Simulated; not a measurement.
A calculation on rock-salt BaO returned lattice constant a 5.490 Å, bulk modulus 77.8 GPa.

For reference: lattice constant a 5.54 Å (measured, 300 K, no zero-point or thermal correction; as tabulated in Santana et al. (2016), arXiv:1608.06321); bulk modulus 74.1 GPa (measured, 300 K, not corrected to a static lattice; as tabulated in Santana et al. (2016), arXiv:1608.06321).

Question: Which level of theory produced these numbers?
A) PBE+SOC
B) B3LYP (VWN-RPA form)
C) Hartree–Fock
D) PBEsol+SOC

Answer: D, PBEsol+SOC

The others give: Hartree–Fock 5.636 Å, 72.6 GPa; PBE+SOC 5.573 Å, 69.1 GPa; B3LYP (VWN-RPA form) 5.600 Å, 70.5 GPa.

Unless a cell is named, each level is at its own relaxed cell (B3LYP (VWN-RPA form) 21.95, Hartree–Fock 22.38, PBE+SOC 21.64, PBEsol+SOC 20.68 Å³/atom).

The program's density-functional and Hartree–Fock values are scalar-relativistic unless marked +SOC, with PAW data made under PBE.
